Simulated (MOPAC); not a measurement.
Input for MOPAC: PM6 on H2O (SMILES O).

```
PM6 1SCF PRECISE CHARGE=0 THREADS=1
H2O

O      0.14487543 1    -0.00836163 1    -0.15266882 1
H     -0.32316554 1    -0.70630735 1    -0.62397733 1
H     -0.14574739 1     0.81884071 1    -0.55223325 1
```

It printed:

```
*******************************************************************************
 **                                                                           **
 **                              MOPAC v23.2.5                                **
 **                                                                           **
 *******************************************************************************
 ** MOPAC's Digital Object Identifier: https://doi.org/10.5281/zenodo.6511958 **
 **                                                                           **
 ** Please cite the open-source release paper for use of this MOPAC version:  **
 ** J. E. Moussa and J. J. P. Stewart (2026)                                  **
 ** MOPAC: An open-source semiempirical molecular orbital program             **
 ** J. Open Source Softw., 11(119), 8025, https://doi.org/10.21105/joss.08025 **
 *******************************************************************************

                              PM6 CALCULATION RESULTS

 *******************************************************************************
 *  PM6        - The PM6 Hamiltonian to be used
 *
 *
 *
 *                 CHARGE ON SYSTEM = 0
 *
 *
 *
 *  PRECISE    - TIGHTER CRITERIA TO BE USED
 *  1SCF       - DO 1 SCF AND THEN STOP
 *  THREADS=1  - MULTI-THREADING NOT USED
 *  T=         - A TIME OF 172800.0 SECONDS REQUESTED
 *  DUMP=N     - RESTART FILE WRITTEN EVERY 7200.0 SECONDS REQUESTED
 *******************************************************************************
PM6 1SCF PRECISE CHARGE=0 THREADS=1
 H2O

   ATOM   CHEMICAL          X               Y               Z
  NUMBER   SYMBOL      (ANGSTROMS)     (ANGSTROMS)     (ANGSTROMS)

     1       O          0.14487543  *  -0.00836163  *  -0.15266882  *
     2       H         -0.32316554  *  -0.70630735  *  -0.62397733  *
     3       H         -0.14574739  *   0.81884071  *  -0.55223325  *



          CARTESIAN COORDINATES

    NO.       ATOM           X           Y           Z

     1         O          0.1449     -0.0084     -0.1527
     2         H         -0.3232     -0.7063     -0.6240
     3         H         -0.1457      0.8188     -0.5522

 General Reference for PM6:
 "Optimization of Parameters for Semiempirical Methods V: Modification of NDDO Approximations
 and Application to 70 Elements", J. J. P. Stewart, J. Mol. Mod., 13, 1173-1213 (2007)
 URL: https://link.springer.com/article/10.1007/s00894-007-0233-4

           Empirical Formula: H2 O  =     3 atoms



      MOLECULAR POINT GROUP   :   C2v


      RHF CALCULATION, NO. OF DOUBLY OCCUPIED LEVELS = 4


 -------------------------------------------------------------------------------
 PM6 1SCF PRECISE CHARGE=0 THREADS=1
 H2O



     1SCF WAS SPECIFIED, SO BFGS WAS NOT USED
     SCF FIELD WAS ACHIEVED


                              PM6 CALCULATION
                                                       MOPAC v23.2.5 Linux




          FINAL HEAT OF FORMATION =        -54.21536 KCAL/MOL =    -226.83707 KJ/MOL


          COSMO AREA              =         42.41 SQUARE ANGSTROMS
          COSMO VOLUME            =         25.19 CUBIC ANGSTROMS

          IONIZATION POTENTIAL    =         11.811398 EV
          HOMO LUMO ENERGIES (EV) =        -11.811  3.972
          NO. OF FILLED LEVELS    =          4
          MOLECULAR WEIGHT        =         18.0152         POINT GROUP:  C2v

          MOLECULAR DIMENSIONS (Angstroms)

            Atom       Atom       Distance
            H     3    H     2     1.53711
            O     1    H     3     0.58110
            O     1    H     3     0.00000


          SCF CALCULATIONS        =          1





   ATOM   CHEMICAL          X               Y               Z
  NUMBER   SYMBOL      (ANGSTROMS)     (ANGSTROMS)     (ANGSTROMS)

     1       O          0.14487543  *  -0.00836163  *  -0.15266882  *
     2       H         -0.32316554  *  -0.70630735  *  -0.62397733  *
     3       H         -0.14574739  *   0.81884071  *  -0.55223325  *

                             CARTESIAN COORDINATES

   1    O        0.144875430    -0.008361630    -0.152668820
   2    H       -0.323165540    -0.706307350    -0.623977330
   3    H       -0.145747390     0.818840710    -0.552233250


           Empirical Formula: H2 O  =     3 atoms



      MOLECULAR POINT GROUP   :   C2v


                  EIGENVALUES
 -30.16094 -18.70541 -14.18628 -11.81140   3.97179   5.89319


              NET ATOMIC CHARGES AND DIPOLE CONTRIBUTIONS

  ATOM NO.   TYPE          CHARGE      No. of ELECS.   s-Pop       p-Pop
    1          O          -0.614521        6.6145     1.77757     4.83695
    2          H           0.307257        0.6927     0.69274
    3          H           0.307263        0.6927     0.69274
 DIPOLE           X         Y         Z       TOTAL
 POINT-CHG.    -1.120     0.191    -1.285     1.715
 HYBRID        -0.259     0.044    -0.297     0.397
 SUM           -1.379     0.235    -1.583     2.112


          ATOMIC ORBITAL ELECTRON POPULATIONS

     Atom    s        px        py        pz
    1  O   1.77757   1.78334   1.32871   1.72490
    2  H   0.69274
    3  H   0.69274

 **********************
 *                    *
 * JOB ENDED NORMALLY *
 *                    *
 **********************




 == MOPAC DONE ==
```

The run finished.

Cost: around 0.010 core-seconds (rough).
